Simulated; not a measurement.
Zinc-blende AlAs was calculated with r²SCAN-D4 (PAW).

Numerical settings: plane-wave cutoff 560 eV, 10×10×10 k mesh, Fermi–Dirac smearing 0.01 eV, scalar-relativistic PAW data made under PBE.

Pressure at four volumes; x = ln(V/22.659 Å³). One pressure is withheld.

```tsv
V (Å³/atom)	x	P (GPa)
21.299	-0.0619	5.47
22.659	0.0000	0.00
23.565	0.0392	-2.80
24.018	0.0582	?
```

Task: Pass a parabola P(x) through the three rows shown, estimate the bulk modulus and its pressure derivative near zero pressure, and predict the withheld pressure.

Result: Slopes between the rows: (0.00 − (5.47))/(0.0000 − (-0.0619)) = -88.37 and (-2.80 − (0.00))/(0.0392 − (0.0000)) = -71.43 GPa. Their difference over the span 0.1011 is c = 16.94/0.1011 = 167.6 GPa, so P(x) = 5.47 + (-88.37)(x − (-0.0619)) + 167.6 (x − (-0.0619))(x − (0.0000)). At the middle row B = −dP/dx = −[-88.37 + 167.6 × 0.0619] = 78.0 GPa, and B′ = dB/dP = 2c/B = 4.3. At x = 0.0582 the parabola gives -3.97 GPa; the run gives -4.00 GPa. The Birch–Murnaghan fit to the energies at all volumes has B0 = 77.6 GPa and B′ = 4.2.

Measured, for comparison: bulk modulus 75 GPa (0 K value with the zero-point phonon effect removed; as tabulated in Mejia-Rodriguez and Trickey (2018), arXiv:1807.09216). Computed (rounded) less measured: bulk modulus +3 %.
